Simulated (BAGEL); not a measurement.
# SF2 (SMILES FSF) at HF/3-21G (density fitting with cc-pvqz-jkfit)

Aim: the vertical ionisation energy of SF2 at HF/3-21G (density fitting with cc-pvqz-jkfit), from 2 runs. 

The results are computed with BAGEL 1.2.2.

2 further runs of the same task are left out: 2 set aside as unsound or not needed.

**The experiment to reproduce.**

From NIST CCCBDB, for the gas: dipole moment 1.05 D.

The runs below are set against these values where they give the same quantity.

### 1 The structure to begin with

SF2 has 3 atoms, charge 0, and is taken as a singlet. As SMILES, `FSF`. The coordinates come from a PBE0-D4/def2-TZVP relaxation.

Bond lengths: F1–S2 1.590 Å, S2–F3 1.590 Å. Angles: F1–S2–F3 98.6°.

### 2 The energy at HF/3-21G (density fitting with cc-pvqz-jkfit)

File input.json:

```json
{ "bagel" : [

{
  "title" : "molecule",
  "basis" : "3-21g",
  "df_basis" : "cc-pvqz-jkfit",
  "angstrom" : true,
  "geometry" : [
    { "atom" : "F", "xyz" : [       0.440140,       1.116450,       0.365400 ] },
    { "atom" : "S", "xyz" : [      -0.601990,       0.126530,      -0.315250 ] },
    { "atom" : "F", "xyz" : [       0.161840,      -1.242970,      -0.050150 ] }
  ]
},

{ "title" : "hf" },

{ "title" : "print", "file" : "orbitals.molden", "orbitals" : true }

]}
```

The run is started by

```sh
$ BAGEL_NUM_THREADS=1 BAGEL input.json > input.out
```

Log:

```text
* using 1 threads per process

  ===============================================================
  ===============================================================

  *** Geometry ***

  { "atom" : "F", "xyz" : [      0.831744,      2.109785,      0.690506 ] },
  { "atom" : "S", "xyz" : [     -1.137596,      0.239107,     -0.595736 ] },
  { "atom" : "F", "xyz" : [      0.305833,     -2.348873,     -0.094770 ] },

  Number of auxiliary basis functions:      360

  Since a DF basis is specified, we compute 2- and 3-index integrals:
    o Being stored without compression. Storage requirement is 0.003 GB

  Number of basis functions:       31
  Number of electrons      :       34

    * METHOD: MOLECULE                             0.08

  *** RHF ***

  === Nuclear Repulsion ===
   113.6011410477

      * DIIS with orbital gradients will be used.

  === RHF iteration (3-21g) ===
      0       -593.16913285          0.03421682           0.01
      1       -593.24673092          0.02086680           0.01
      2       -593.27765714          0.00156808           0.01
      3       -593.27831253          0.00043308           0.01
      4       -593.27837189          0.00009570           0.01
      5       -593.27837480          0.00001904           0.01
      6       -593.27837487          0.00000245           0.01
      7       -593.27837487          0.00000083           0.01
      8       -593.27837487          0.00000021           0.01
      9       -593.27837487          0.00000007           0.01
     10       -593.27837487          0.00000002           0.01
     11       -593.27837487          0.00000001           0.01
    * SCF iteration converged.

    * Permanent dipole moment:
           (    0.659712,    -0.138655,     0.345480) a.u.

    * METHOD: HF                                   0.15

    * METHOD: PRINT                                0.00

  ===============================================================
```

Run time: 0.36 s. Hardware: 1 thread of Arm Neoverse V1, shared host.

### 3 The doublet cation at the same level

File input.json:

```json
{ "bagel": [

{
  "title": "molecule",
  "basis": "3-21g",
  "df_basis": "cc-pvqz-jkfit",
  "angstrom": true,
  "geometry": [
    { "atom": "F", "xyz": [    0.440140,    1.116450,    0.365400 ] },
    { "atom": "S", "xyz": [   -0.601990,    0.126530,   -0.315250 ] },
    { "atom": "F", "xyz": [    0.161840,   -1.242970,   -0.050150 ] }
  ]
},
{
  "title": "uhf",
  "charge": 1,
  "nopen": 1
},
{
  "title": "print",
  "file": "orbitals.molden",
  "orbitals": true
}

]}
```

The run is started by

```sh
$ BAGEL_NUM_THREADS=1 BAGEL input.json > input.out
```

Log:

```text
* using 1 threads per process

  ===============================================================
  ===============================================================

  *** Geometry ***

  { "atom" : "F", "xyz" : [      0.831744,      2.109785,      0.690506 ] },
  { "atom" : "S", "xyz" : [     -1.137596,      0.239107,     -0.595736 ] },
  { "atom" : "F", "xyz" : [      0.305833,     -2.348873,     -0.094770 ] },

  Number of auxiliary basis functions:      360

  Since a DF basis is specified, we compute 2- and 3-index integrals:
    o Being stored without compression. Storage requirement is 0.003 GB

  Number of basis functions:       31
  Number of electrons      :       34

    * METHOD: MOLECULE                             0.07

  *** Open-shell HF ***

  === Nuclear Repulsion ===
   113.6011410477

      * DIIS with orbital gradients will be used.

  === UHF iteration (3-21g) ===
      0       -592.72707581          0.07467326           0.02
      1       -592.83971598          0.05763949           0.02
      2       -592.87659663          0.04086729           0.02
      3       -592.90622750          0.00289020           0.02
      4       -592.90713796          0.00109583           0.02
      5       -592.90736317          0.00029471           0.02
      6       -592.90740190          0.00007194           0.02
      7       -592.90741359          0.00001938           0.02
      8       -592.90741963          0.00000907           0.02
      9       -592.90742364          0.00000456           0.02
     10       -592.90742538          0.00000212           0.02
     11       -592.90742604          0.00000099           0.02
     12       -592.90742614          0.00000034           0.02
     13       -592.90742613          0.00000017           0.02
     14       -592.90742614          0.00000003           0.02
     15       -592.90742614          0.00000001           0.02
     16       -592.90742614          0.00000000           0.02
    * SCF iteration converged.

    * S^2 (UHF) is 0.7575

    * Permanent dipole moment:
           (    1.175809,    -0.247132,     0.615751) a.u.

    * METHOD: UHF                                  0.33

    * METHOD: PRINT                                0.00

  ===============================================================
```

Run time: 0.54 s. Hardware: 1 thread of Arm Neoverse V1, shared host.

### 4 What came out

At HF/3-21G (density fitting with cc-pvqz-jkfit):

| quantity | value |
| --- | --- |
| singlet SF2: total energy | -593.27837 Eh |
| singlet SF2: dipole moment | 1.93 D |
| singlet SF2: HOMO energy | -10.91 eV |
| singlet SF2: LUMO energy | 3.37 eV |
| singlet SF2: HOMO–LUMO gap | 14.28 eV |
| doublet cation: total energy | -592.90743 Eh |
| doublet cation: ⟨S²⟩ | 0.757 |
| vertical ionisation energy (to the doublet cation) | 10.094 eV |

The vertical ionisation energy comes to 10.09 eV (233 kcal/mol). The negative HOMO energy of the first species, 10.91 eV, lies 0.81 eV above that difference. At HF/3-21G: The measured dipole moment is 1.05 D (NIST CCCBDB); the computed value is 0.88 D (83 %) too high.
